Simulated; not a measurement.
# Magnetic moment of fcc Ni: levels of theory against measurement

Reference value: 0.57 μB (measured, temperature not stated, spin, per atom, our sources range from 0.52 to 0.57; as tabulated in Ekholm et al. (2018), arXiv:1806.11289).

**Question.** What do LDA, PBE, PBE-D4, rVV10, r²SCAN-D4, r²SCAN+rVV10, B3LYP (VWN-RPA form), HSE06, PBE0, r²SCAN0, r²SCANh, Hartree–Fock give, and how far is each from the reference?

**Answer.** 
```tsv
level (code)	value (μB)	cell (Å³/atom)	difference (μB)
LDA	0.58	10.03	+0.01
PBE	0.64	10.89	+0.07
PBE-D4	0.62	10.58	+0.05
rVV10	0.62	11.08	+0.05
r²SCAN-D4	0.72	10.43	+0.15
r²SCAN+rVV10	0.73	10.41	+0.16
B3LYP (VWN-RPA form)	0.78	11.18	+0.21
HSE06	0.92	10.82	+0.35
PBE0	0.93	10.82	+0.36
r²SCAN0	1.00	10.53	+0.43
r²SCANh	0.83	10.53	+0.26
Hartree–Fock	1.65	10.53	+1.08
```

Once the reference is moved by up to 0.10 μB (a margin picked here for doubts on the reference and the settings, and for temperature and zero-point motion) and distances from it that differ by less than 0.02 μB count as equal, the nearest can be LDA (+0.01 μB), PBE-D4 (+0.05 μB), rVV10 (+0.05 μB) or PBE (+0.07 μB). Farthest off among them: Hartree–Fock (+1.08 μB).

Computed moments are spin moments: for ferromagnetic elements the cell's total per atom, else within a sphere about the site; measured ones can hold an orbital part. Other magnetic orders were not compared. Spin-polarised runs: LDA (parallel moments), PBE (parallel moments), PBE-D4 (parallel moments), rVV10 (parallel moments), r²SCAN-D4 (parallel moments), r²SCAN+rVV10 (parallel moments), B3LYP (VWN-RPA form) (parallel moments), HSE06 (parallel moments), PBE0 (parallel moments), r²SCAN0 (parallel moments), r²SCANh (parallel moments), Hartree–Fock (parallel moments). r²SCAN0, r²SCANh, Hartree–Fock: exact exchange on metals is sensitive to the k mesh and can open a false gap. Hartree–Fock: the PAW data were made under another functional than the one run. Values are at the level's own equilibrium cell; r²SCAN0 at the r²SCAN cell; r²SCANh at the r²SCAN cell; Hartree–Fock at the r²SCAN cell. Cutoffs, k meshes and smearing differ between the levels: Fermi–Dirac smearing is 0.05 eV for LDA, PBE, B3LYP, HSE06 and PBE0 and 0.1 eV for the others. Wider smearing can lower the moment of Ni, so small differences between the two groups needn't come from the functional. The program's density-functional and Hartree–Fock values are scalar-relativistic unless marked +SOC, with PAW data made under PBE.

Differences are worked out from the printed values.

The program is a code for electronic structure.
